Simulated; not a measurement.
# H₂ClO (doublet): correlated methods under varied settings at distance O1–H3 along a hydrogen transfer = 1.263 Å

Aim: run H₂ClO (doublet) at one geometry under a spread of methods and options, and see what each costs and gives.

The runs use an electronic-structure code, Gaussian basis; the settings change from run to run.

6 further runs of the same task are left out: 4 that didn't finish, 2 set aside as unsound or not needed.

**1. What is computed**

The geometry derives from fragments relaxed apart (PBE0/def2-TZVP) and kept rigid, so it is no stationary point. A hydrogen atom is moved between rigid fragments.

4 atoms, charge 0, spin multiplicity 2.

Atoms are counted from 1 here; the program's logs count them from 0.

Bond lengths: O1–H2 0.960 Å, O1–H3 1.263 Å, H3–Cl4 1.401 Å. Angles: H2–O1–H3 105.1°, O1–H3–Cl4 180.0°.

**2. CASSCF(5,5)/STO-3G**

in.yaml

```yaml
crystal:
  periodic: [false, false, false]
  atoms:
    - {symbol: O, position_ang: [-0.919423, -0.231644, 0.000000]}
    - {symbol: H, position_ang: [-1.168732, 0.694932, 0.000000]}
    - {symbol: H, position_ang: [0.343577, -0.231644, 0.000000]}
    - {symbol: Cl, position_ang: [1.744577, -0.231644, 0.000000]}
basis:
  gaussian: {orbitals: STO-3G}
magnetization: {spin_polarized: false, initial_magnetization: 1}
correlation: {active_space: {window: {electrons: 5, orbitals: 5}}}
scf: {lower_state_search: full}
output: {forces: true}
```

Launch:

```bash
$ dft run in.yaml --threads 1 --pin off --events-out ev --progress --plain --max-ram 2393MiB
```

What it wrote:

```text
Functional definition: HF
  name "HF"
  cite "Fock, Z. Phys. 61, 126 (1930) doi:10.1007/BF01340294"
  parent pbe
  exchange = exact_x
  correlation = 0
188 factors; integrals over basis functions are off by at most 3.3e-5 eV
mean field evaluation 1: about -14407.5440 eV, gradient 1.2e1 eV
mean field evaluation 2: about -14407.5823 eV, gradient 1.2e1 eV
mean field evaluation 4: about -14408.0980 eV, gradient 8.7e0 eV
mean field evaluation 8: about -14408.3829 eV, gradient 3.5e0 eV
mean field evaluation 16: about -14408.4603 eV, gradient 1.2e-5 eV
mean field evaluation 32: about -14407.9665 eV, gradient 4.7e-2 eV
mean field evaluation 64: about -14407.9638 eV, gradient 7.3e-1 eV
mean field evaluation 96: about -14408.3868 eV, gradient 8.6e-1 eV
mean field evaluation 128: about -14408.2103 eV, gradient 5.5e0 eV
mean field -14408.46032009 eV, -529.5011503582 hartree, gradient 2.5e-6 eV, S^2 0.750000; 12 other end points of the search recorded, 0 dependent functions left out
reference -14408.46032009 eV, -529.5011503582 hartree; 14, 13 occupied and 2, 3 virtual orbitals, 188 factors
state -14409.39637910 eV, -529.5355498922 hartree
the calculation of the forces begins
Total energy: -14409.39637910 eV, -529.5355498922 hartree
Atom 0 at    -0.919423    -0.231644     0.000000 Å, force    -1.102170    -4.722487     0.000000 eV/Å
Atom 1 at    -1.168732     0.694932     0.000000 Å, force    -1.447037     4.908706    -0.000000 eV/Å
Atom 2 at     0.343577    -0.231644     0.000000 Å, force     1.734662    -0.270578    -0.000000 eV/Å
Atom 3 at     1.744577    -0.231644     0.000000 Å, force     0.814544     0.084359     0.000000 eV/Å
Dipole moment:    -1.053098     0.323354    -0.000000 e Å
```

Run time: 0.45 s. Hardware: 1 thread of Arm Neoverse V1, shared host.

From the report: 100 determinants; active occupations 1.98, 1.97, 1.00, 0.03, 0.02.

**3. BCCD on UHF/cc-pVDZ**

Edit in.yaml of step 2 so:

```diff
@@ -8,5 +8,6 @@
 basis:
-  gaussian: {orbitals: STO-3G}
-magnetization: {spin_polarized: false, initial_magnetization: 1}
-correlation: {active_space: {window: {electrons: 5, orbitals: 5}}}
+  gaussian: {orbitals: cc-pVDZ}
+magnetization: {spin_polarized: true, initial_magnetization: 1}
+hamiltonian: {pseudopotentials: {relativity: scalar}}
+correlation: {method: bccd, electrons: outside_noble_gas}
 scf: {lower_state_search: full}
```

Launched as before.

What it wrote (excerpt; [...] marks lines left out):

```text
Functional definition: HF
  name "HF"
  cite "Fock, Z. Phys. 61, 126 (1930) doi:10.1007/BF01340294"
  parent pbe
[...]
410 factors; integrals over basis functions are off by at most 1.5e-3 eV
[...]
mean field -14605.73484672 eV, -536.7508554944 hartree, gradient 7.0e-6 eV, S^2 0.755959; 17 other end points of the search recorded, 0 dependent functions left out
determinant -14605.73484672 eV, -536.7508554944 hartree, with singles and doubles -14614.79334523 eV, -537.0837491745 hartree
determinant -14605.59854338 eV, -536.7458464389 hartree, with singles and doubles -14614.96644652 eV, -537.0901105294 hartree
determinant -14603.70413577 eV, -536.6762282432 hartree, with singles and doubles -14613.26482014 eV, -537.0275769135 hartree
determinant -14603.64388625 eV, -536.6740141144 hartree, with singles and doubles -14613.27582266 eV, -537.0279812487 hartree
[...]
6 core orbitals not correlated: weight in the atoms' cores, before any rotation towards them, 1.000 or more for the frozen orbitals, at most 0.000 for the correlated occupied ones
reference -14605.59854338 eV, -536.7458464389 hartree; 8, 7 occupied and 28, 29 virtual orbitals, 410 factors
second order -8.52845434 eV of doubles, -0.00000000 eV of singles
cycle   1  -9.35570177 eV  change    1.6e-2 eV  update   9.8e-3
[...]
cycle  18  -9.35821014 eV  change   -1.4e-8 eV  update   4.3e-8
[...]
Total energy: -14614.95675352 eV, -537.0897543184 hartree
Relativity: scalar
Atom 0 at    -0.919423    -0.231644     0.000000 Å, force    -0.100555    -0.832630    -0.000000 eV/Å
Atom 1 at    -1.168732     0.694932     0.000000 Å, force    -0.127599     0.962198    -0.000000 eV/Å
Atom 2 at     0.343577    -0.231644     0.000000 Å, force     0.116312    -0.333207    -0.000000 eV/Å
Atom 3 at     1.744577    -0.231644     0.000000 Å, force     0.111843     0.203639     0.000000 eV/Å
Dipole moment:    -0.363066     0.326001    -0.000000 e Å
```

Run time: 10 s. Hardware: 1 thread of Arm Neoverse V1, shared host.

From the report: ⟨S²⟩ of the determinant 0.781 (pure doublet: 0.75); correlation -9.3582 eV; largest double amplitude 0.06.

**4. BCCD/cc-pVDZ**

in.yaml

```yaml
crystal:
  periodic: [false, false, false]
  atoms:
    - {symbol: O, position_ang: [-0.919423, -0.231644, 0.000000]}
    - {symbol: H, position_ang: [-1.168732, 0.694932, 0.000000]}
    - {symbol: H, position_ang: [0.343577, -0.231644, 0.000000]}
    - {symbol: Cl, position_ang: [1.744577, -0.231644, 0.000000]}
basis:
  gaussian: {orbitals: cc-pVDZ}
magnetization: {spin_polarized: false, initial_magnetization: 1}
hamiltonian: {xc: {name: B3LYP}}
correlation: {method: bccd, electrons: all}
scf: {lower_state_search: off}
```

Launched as before.

What it wrote (excerpt; [...] marks lines left out):

```text
Functional definition: B3LYP
  name "B3LYP"
  cite "Stephens, Devlin, Chabalowski & Frisch, J. Phys. Chem. 98, 11623 (1994) doi:10.1021/j100096a001"
  cite "Becke, Phys. Rev. A 38, 3098 (1988) doi:10.1103/PhysRevA.38.3098"
  cite "Lee, Yang & Parr, Phys. Rev. B 37, 785 (1988) doi:10.1103/PhysRevB.37.785"
  cite "Vosko, Wilk & Nusair, Can. J. Phys. 58, 1200 (1980) doi:10.1139/p80-159"
[...]
411 factors; integrals over basis functions are off by at most 1.5e-3 eV
[...]
mean field -14600.47669106 eV, -536.5576218380 hartree, gradient 1.3e-6 eV, S^2 0.750000; 0 other end points of the search recorded, 0 dependent functions left out
reference -14569.67582715 eV, -535.4257109667 hartree; 14, 13 occupied and 28, 29 virtual orbitals, 411 factors
second order -9.50243938 eV of doubles, -0.46892243 eV of singles
cycle   1  -10.06421983 eV  change   -8.7e-2 eV  update   6.5e-2
[...]
cycle  19  -10.31879397 eV  change   -3.8e-6 eV  update   1.8e-5
Total energy: -14579.99462112 eV, -535.8049196509 hartree
Checks for a lower state left out: stability, starts, cluster_reference, orbital_swaps, neighbouring_geometries, increment
```

It took 8 s on 1 thread of Arm Neoverse V1, shared host.

From the report: correlation -10.3188 eV; largest double amplitude 0.06.

**5. CCSD on ROHF/cc-pVDZ**

Edit in.yaml of step 4 so:

```diff
@@ -10,4 +10,4 @@
 magnetization: {spin_polarized: false, initial_magnetization: 1}
-hamiltonian: {xc: {name: B3LYP}}
-correlation: {method: bccd, electrons: all}
-scf: {lower_state_search: off}
+correlation: {method: ccsd, electrons: all}
+scf: {lower_state_search: full}
+output: {forces: true}
```

Same command.

What it wrote (excerpt; [...] marks lines left out):

```text
Functional definition: HF
  name "HF"
  cite "Fock, Z. Phys. 61, 126 (1930) doi:10.1007/BF01340294"
  parent pbe
[...]
411 factors; integrals over basis functions are off by at most 1.5e-3 eV
[...]
mean field -14570.46510879 eV, -535.4547165319 hartree, gradient 9.6e-7 eV, S^2 0.750000; 16 other end points of the search recorded, 0 dependent functions left out
[...]
determinant -14570.46510879 eV, -535.4547165319 hartree, with singles and doubles -14579.83292924 eV, -535.7989775840 hartree
determinant -14570.20565375 eV, -535.4451817351 hartree, with singles and doubles -14579.99436452 eV, -535.8049102210 hartree
determinant -14568.41510531 eV, -535.3793802938 hartree, with singles and doubles -14578.28438742 eV, -535.7420697215 hartree
determinant -14568.35583189 eV, -535.3772020358 hartree, with singles and doubles -14578.29958898 eV, -535.7426283687 hartree
determinant -14570.46510879 eV, -535.4547165319 hartree, with singles and doubles -14579.84049755 eV, -535.7992557141 hartree
determinant -14570.20565375 eV, -535.4451817351 hartree, with singles and doubles -14579.99871431 eV, -535.8050700730 hartree
reference -14570.20565375 eV, -535.4451817351 hartree; 14, 13 occupied and 28, 29 virtual orbitals, 411 factors
second order -8.84170887 eV of doubles, -0.11966319 eV of singles
cycle   1  -9.79306122 eV  change   -6.6e-7 eV  update   4.8e-6
cycle   2  -9.79306330 eV  change   -2.1e-6 eV  update   3.2e-6
[...]
Total energy: -14579.99871705 eV, -535.8050701734 hartree
Atom 0 at    -0.919423    -0.231644     0.000000 Å, force    -0.145750    -0.812791     0.000000 eV/Å
Atom 1 at    -1.168732     0.694932     0.000000 Å, force    -0.134029     0.951720    -0.000000 eV/Å
Atom 2 at     0.343577    -0.231644     0.000000 Å, force     0.236869    -0.344897    -0.000000 eV/Å
Atom 3 at     1.744577    -0.231644     0.000000 Å, force     0.042911     0.205968    -0.000000 eV/Å
Dipole moment:    -0.371024     0.326592    -0.000000 e Å
```

Run time: 15 s. Hardware: 1 thread of Arm Neoverse V1, shared host.

From the report: correlation -9.7931 eV; T1 0.027; largest double amplitude 0.06.

**6. All runs side by side**

| level | correlated | functions | energy (eV) | time |
| --- | --- | --- | --- | --- |
| CASSCF(5,5)/STO-3G |  | 16 | -14409.3964 | 0.45 s |
| BCCD on UHF/cc-pVDZ (relativity set) | outside noble gas | 42 | -14614.9568 | 10 s |
| BCCD/cc-pVDZ (on B3LYP orbitals) | all | 42 | -14579.9946 | 8 s |
| CCSD on ROHF/cc-pVDZ | all | 42 | -14579.9987 | 15 s |

**7. Results**

```
quantity                       value
    runs                           4
quickest  CASSCF(5,5)/STO-3G, 0.45 s
 slowest  CCSD on ROHF/cc-pVDZ, 15 s
```

Total energies in different bases, with other cores or another treatment of relativity can't be set against each other. CCSD on ROHF/cc-pVDZ took 32 times as long as CASSCF(5,5)/STO-3G; the jobs differ in more than the method.
